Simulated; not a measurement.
# B₂S (triplet): correlated methods under varied settings, part 2 of 2

Gaussian basis; the settings change from run to run.

## 6. BCCD on ROHF/cc-pVDZ

Input file in.yaml:

```yaml
crystal:
  periodic: [false, false, false]
  atoms:
    - {symbol: B, position_ang: [0.000000, 0.000000, 1.601001]}
    - {symbol: B, position_ang: [0.000000, 0.000000, 0.008300]}
    - {symbol: S, position_ang: [0.000000, 0.000000, -1.609301]}
basis:
  gaussian: {orbitals: cc-pVDZ}
magnetization: {spin_polarized: false, initial_magnetization: 2}
correlation: {method: bccd, electrons: outside_noble_gas}
scf: {lower_state_search: off}
```

Run with:

```
dft run in.yaml --threads 1 --pin off --events-out ev --progress --plain --max-ram 2393MiB
```

The log of the run:

```text
Functional definition: HF
  name "HF"
  cite "Fock, Z. Phys. 61, 126 (1930) doi:10.1007/BF01340294"
  parent pbe
  exchange = exact_x
  correlation = 0
these checks for a lower state are left out or cut short: stability, starts, cluster_reference, orbital_swaps, neighbouring_geometries, increment
458 factors; integrals over basis functions are off by at most 1.3e-3 eV
mean field evaluation 1: about -12154.9689 eV, gradient 1.5e1 eV
mean field evaluation 2: about -12155.2566 eV, gradient 1.6e1 eV
mean field evaluation 4: about -12157.6793 eV, gradient 3.6e0 eV
mean field evaluation 8: about -12157.9433 eV, gradient 5.5e-1 eV
mean field evaluation 16: about -12157.9479 eV, gradient 5.5e-6 eV
mean field -12157.94786883 eV, -446.7963432264 hartree, gradient 5.5e-6 eV, S^2 2.000000; 0 other end points of the search recorded, 0 dependent functions left out
7 core orbitals not correlated: weight in the atoms' cores, before any rotation towards them, 1.000 or more for the frozen orbitals, at most 0.000 for the correlated occupied ones
reference -12157.94786883 eV, -446.7963432264 hartree; 7, 5 occupied and 32, 34 virtual orbitals, 458 factors
second order -6.27496625 eV of doubles, -0.03141077 eV of singles
cycle   1  -6.68449335 eV  change   -3.8e-1 eV  update   1.0e-1
cycle   2  -6.92414998 eV  change   -2.4e-1 eV  update   4.4e-2
cycle   3  -7.03696895 eV  change   -1.1e-1 eV  update   3.2e-2
cycle   4  -7.03555858 eV  change    1.4e-3 eV  update   1.4e-2
cycle   5  -7.03016205 eV  change    5.4e-3 eV  update   6.8e-3
cycle   6  -7.03046877 eV  change   -3.1e-4 eV  update   2.4e-3
cycle   7  -7.03089648 eV  change   -4.3e-4 eV  update   1.0e-3
cycle   8  -7.03099239 eV  change   -9.6e-5 eV  update   5.2e-4
cycle   9  -7.03102996 eV  change   -3.8e-5 eV  update   2.9e-4
cycle  10  -7.03095566 eV  change    7.4e-5 eV  update   1.8e-4
cycle  11  -7.03095768 eV  change   -2.0e-6 eV  update   9.7e-5
cycle  12  -7.03098786 eV  change   -3.0e-5 eV  update   4.8e-5
cycle  13  -7.03097945 eV  change    8.4e-6 eV  update   2.4e-5
cycle  14  -7.03098972 eV  change   -1.0e-5 eV  update   1.5e-5
Total energy: -12164.97885855 eV, -447.0547273328 hartree
Checks for a lower state left out: stability, starts, cluster_reference, orbital_swaps, neighbouring_geometries, increment
```

Wall time 5.5 s (1 thread of AMD EPYC, shared host).

From the report: correlation -7.0310 eV; largest double amplitude 0.07.

## 7. CISD/cc-pVDZ

Changes to in.yaml since step 6:

```diff
@@ -9,3 +9,4 @@
 magnetization: {spin_polarized: false, initial_magnetization: 2}
-correlation: {method: bccd, electrons: outside_noble_gas}
-scf: {lower_state_search: off}
+hamiltonian: {pseudopotentials: {relativity: scalar}}
+correlation: {active_space: {ras: {orbitals: [5, 2, 32], electrons: 12, max_holes: 2, max_particles: 2}, fixed_orbitals: true}}
+output: {forces: true}
```

The command is unchanged.

The log of the run:

```text
Functional definition: HF
  name "HF"
  cite "Fock, Z. Phys. 61, 126 (1930) doi:10.1007/BF01340294"
  parent pbe
  exchange = exact_x
  correlation = 0
458 factors; integrals over basis functions are off by at most 1.3e-3 eV
mean field evaluation 1: about -12181.4553 eV, gradient 1.5e1 eV
mean field evaluation 2: about -12181.7407 eV, gradient 1.6e1 eV
mean field evaluation 4: about -12184.1605 eV, gradient 3.6e0 eV
mean field evaluation 8: about -12184.4251 eV, gradient 5.5e-1 eV
mean field evaluation 16: about -12184.4297 eV, gradient 5.6e-6 eV
mean field evaluation 32: about -12173.3677 eV, gradient 2.0e1 eV
mean field evaluation 64: about -12180.7927 eV, gradient 2.0e-6 eV
mean field evaluation 96: about -12179.7532 eV, gradient 1.4e1 eV
mean field -12184.42974889 eV, -447.7695343686 hartree, gradient 5.6e-6 eV, S^2 2.000000; 8 other end points of the search recorded, 0 dependent functions left out
reference -12184.42974889 eV, -447.7695343686 hartree; 14, 12 occupied and 32, 34 virtual orbitals, 458 factors
state -12190.84538981 eV, -448.0053048237 hartree
the calculation of the forces begins
Total energy: -12190.84538981 eV, -448.0053048237 hartree
Relativity: scalar
Atom 0 at     0.000000     0.000000     1.601001 Å, force    -0.000000     0.000000     0.970015 eV/Å
Atom 1 at     0.000000     0.000000     0.008300 Å, force    -0.000000    -0.000000    -0.402327 eV/Å
Atom 2 at     0.000000     0.000000    -1.609301 Å, force     0.000000     0.000000    -0.567688 eV/Å
Dipole moment:     0.000000     0.000000     0.322257 e Å
```

Wall time 26 s (1 thread of AMD EPYC, shared host).

From the report: 58,542 determinants.

## 8. CASSCF(8,6)/cc-pVDZ

Input file in.yaml:

```yaml
crystal:
  periodic: [false, false, false]
  atoms:
    - {symbol: B, position_ang: [0.000000, 0.000000, 1.601001]}
    - {symbol: B, position_ang: [0.000000, 0.000000, 0.008300]}
    - {symbol: S, position_ang: [0.000000, 0.000000, -1.609301]}
basis:
  gaussian: {orbitals: cc-pVDZ}
magnetization: {spin_polarized: false, initial_magnetization: 2}
correlation: {active_space: {window: {electrons: 8, orbitals: 6}}}
```

Launched as before.

The log of the run:

```text
Functional definition: HF
  name "HF"
  cite "Fock, Z. Phys. 61, 126 (1930) doi:10.1007/BF01340294"
  parent pbe
  exchange = exact_x
  correlation = 0
458 factors; integrals over basis functions are off by at most 1.3e-3 eV
mean field evaluation 1: about -12154.9689 eV, gradient 1.5e1 eV
mean field evaluation 2: about -12155.2566 eV, gradient 1.6e1 eV
mean field evaluation 4: about -12157.6793 eV, gradient 3.6e0 eV
mean field evaluation 8: about -12157.9433 eV, gradient 5.5e-1 eV
mean field evaluation 16: about -12157.9479 eV, gradient 5.5e-6 eV
mean field evaluation 32: about -12146.8759 eV, gradient 2.0e1 eV
mean field evaluation 64: about -12154.2970 eV, gradient 2.0e-6 eV
mean field evaluation 96: about -12154.2970 eV, gradient 3.2e-2 eV
mean field -12157.94786883 eV, -446.7963432264 hartree, gradient 5.5e-6 eV, S^2 2.000000; 8 other end points of the search recorded, 0 dependent functions left out
reference -12157.94786883 eV, -446.7963432264 hartree; 14, 12 occupied and 32, 34 virtual orbitals, 458 factors
state -12158.53055460 eV, -446.8177565335 hartree
Total energy: -12158.53055460 eV, -446.8177565335 hartree
```

It took 12 s on 1 thread of AMD EPYC, shared host.

From the report: 225 determinants; active occupations 2.00, 1.99, 1.93, 1.00, 1.00, 0.07.

## 9. MP2 on ROHF/6-31G*

Changes to in.yaml since step 8:

```diff
@@ -7,4 +7,4 @@
 basis:
-  gaussian: {orbitals: cc-pVDZ}
+  gaussian: {orbitals: "6-31G*"}
 magnetization: {spin_polarized: false, initial_magnetization: 2}
-correlation: {active_space: {window: {electrons: 8, orbitals: 6}}}
+correlation: {method: mp2, electrons: all}
```

Same command.

The log of the run:

```text
Functional definition: HF
  name "HF"
  cite "Fock, Z. Phys. 61, 126 (1930) doi:10.1007/BF01340294"
  parent pbe
  exchange = exact_x
  correlation = 0
450 factors; integrals over basis functions are off by at most 9.4e-4 eV
mean field evaluation 1: about -12154.1941 eV, gradient 1.8e1 eV
mean field evaluation 2: about -12154.2477 eV, gradient 1.8e1 eV
mean field evaluation 4: about -12156.9814 eV, gradient 3.7e0 eV
mean field evaluation 8: about -12157.2551 eV, gradient 5.5e-1 eV
mean field evaluation 16: about -12157.2597 eV, gradient 2.5e-6 eV
mean field evaluation 32: about -12150.2949 eV, gradient 7.3e0 eV
mean field evaluation 64: about -12153.5158 eV, gradient 4.6e-1 eV
mean field evaluation 96: about -12153.4531 eV, gradient 3.0e-2 eV
mean field -12157.25972829 eV, -446.7710545279 hartree, gradient 2.5e-6 eV, S^2 2.000000; 8 other end points of the search recorded, 0 dependent functions left out
mean field evaluation 128: about -12148.8294 eV, gradient 1.8e1 eV
reference -12157.25972829 eV, -446.7710545279 hartree; 14, 12 occupied and 35, 37 virtual orbitals, 450 factors
second order -6.71896076 eV of doubles, -0.02692146 eV of singles
Total energy: -12164.00561050 eV, -447.0189611269 hartree
```

Wall time 11 s (1 thread of AMD EPYC, shared host).

## 10. CCSD(T)/cc-pVDZ

Changes to in.yaml since step 9:

```diff
@@ -7,4 +7,5 @@
 basis:
-  gaussian: {orbitals: "6-31G*"}
+  gaussian: {orbitals: cc-pVDZ}
 magnetization: {spin_polarized: false, initial_magnetization: 2}
-correlation: {method: mp2, electrons: all}
+hamiltonian: {xc: {name: PBE0}}
+correlation: {method: ccsd_t, electrons: valence}
```

The command is unchanged.

The log of the run:

```text
Functional definition: PBE0
  name "PBE0"
  cite "Adamo & Barone, J. Chem. Phys. 110, 6158 (1999) doi:10.1063/1.478522"
  cite "Perdew, Burke & Ernzerhof, Phys. Rev. Lett. 77, 3865 (1996) doi:10.1103/PhysRevLett.77.3865"
  parent pbe
  parameter a = 0.25
  parameter kappa = 0.804
  parameter beta = 0.06672455060314922
  exchange = (1 - a)*pbe_x(kappa = kappa, mu = beta*pi^2/3) + a*exact_x
  correlation = pbe_c(beta = beta)
458 factors; integrals over basis functions are off by at most 1.3e-3 eV
mean field evaluation 1: about -12176.5221 eV, gradient 1.7e1 eV
mean field evaluation 2: about -12176.6619 eV, gradient 1.7e1 eV
mean field evaluation 4: about -12178.0529 eV, gradient 2.2e0 eV
mean field evaluation 8: about -12178.1062 eV, gradient 5.1e-1 eV
mean field evaluation 16: about -12178.1084 eV, gradient 3.0e-5 eV
mean field -12178.10843888 eV, -447.5372305106 hartree, gradient 6.4e-6 eV, S^2 2.000000; 0 other end points of the search recorded, 0 dependent functions left out
mean field evaluation 32: about -12158.0011 eV, gradient 7.3e-2 eV
mean field evaluation 64: about -12157.9065 eV, gradient 2.8e0 eV
7 core orbitals not correlated: weight in the atoms' cores, before any rotation towards them, 1.000 or more for the frozen orbitals, at most 0.000 for the correlated occupied ones
reference -12157.52665049 eV, -446.7808637380 hartree; 7, 5 occupied and 32, 34 virtual orbitals, 458 factors
second order -6.78563212 eV of doubles, -0.27640072 eV of singles
cycle   1  -7.02185278 eV  change    2.9e-2 eV  update   1.2e-1
cycle   2  -7.28578647 eV  change   -2.6e-1 eV  update   5.0e-2
cycle   3  -7.37841517 eV  change   -9.3e-2 eV  update   1.8e-2
cycle   4  -7.38551302 eV  change   -7.1e-3 eV  update   6.8e-3
cycle   5  -7.38449321 eV  change    1.0e-3 eV  update   3.5e-3
cycle   6  -7.38501374 eV  change   -5.2e-4 eV  update   1.5e-3
cycle   7  -7.38482658 eV  change    1.9e-4 eV  update   7.2e-4
cycle   8  -7.38503434 eV  change   -2.1e-4 eV  update   2.9e-4
cycle   9  -7.38503618 eV  change   -1.8e-6 eV  update   1.3e-4
cycle  10  -7.38497413 eV  change    6.2e-5 eV  update   6.5e-5
cycle  11  -7.38499466 eV  change   -2.1e-5 eV  update   3.5e-5
cycle  12  -7.38499313 eV  change    1.5e-6 eV  update   1.7e-5
cycle  13  -7.38500124 eV  change   -8.1e-6 eV  update   8.4e-6
perturbative correction -0.39338095 eV, -0.0144564834 hartree
Total energy: -12165.30503269 eV, -447.0667140113 hartree
```

Run time: 11 s. Hardware: 1 thread of AMD EPYC, shared host.

From the report: correlation -7.7784 eV; T1 0.018; largest double amplitude 0.07. The orbitals are Kohn-Sham ones, so correlation energy and T1 don't compare with those on Hartree-Fock orbitals.

## 11. The runs in one table

Where basis and cores are those of an earlier UCCSDT(Q)/cc-pVDZ run (-12165.4396 eV), and the state is the same kind, the miss against it is given.

```tsv
level	correlated	functions	energy (eV)	from UCCSDT(Q) (meV)	time
CASSCF(2,4)/cc-pVDZ		46	-12157.9479	7491.7	1.9 s
CASCI(4,7)/STO-3G (excited root 1 of an average)		19	-12021.3565		0.97 s
BCCD(T)/6-31G (on PBE0 orbitals)	outside noble gas	31	-12160.2722		11 s
HF/cc-pVDZ (beside a point charge)		46	-12157.9779		5 s
BCCD on ROHF/cc-pVDZ	outside noble gas	46	-12164.9789	460.7	5.5 s
CISD/cc-pVDZ (relativity set)	outside noble gas	46	-12190.8454		26 s
CASSCF(8,6)/cc-pVDZ		46	-12158.5306	6909.0	12 s
MP2 on ROHF/6-31G*	all	49	-12164.0056		11 s
CCSD(T)/cc-pVDZ (on PBE0 orbitals)	valence	46	-12165.3050	134.5	11 s
```

## 12. Summary of results

This closing draws on all 2 parts.

| quantity | value |
| --- | --- |
| runs | 9 |
| quickest | CASCI(4,7)/STO-3G (excited root 1 of an average), 0.97 s |
| slowest | CISD/cc-pVDZ (relativity set), 26 s |

**Reading.** Total energies in different bases, with other cores or another treatment of relativity can't be set against each other. CISD/cc-pVDZ (relativity set) took 26 times as long as CASCI(4,7)/STO-3G (excited root 1 of an average); the jobs differ in more than the method. Among the correlated runs with a miss given, it spans +135 to +461 meV. Hartree-Fock, CASSCF and CASCI lack dynamic correlation by design. Cores frozen from Kohn-Sham orbitals shift the total energy.
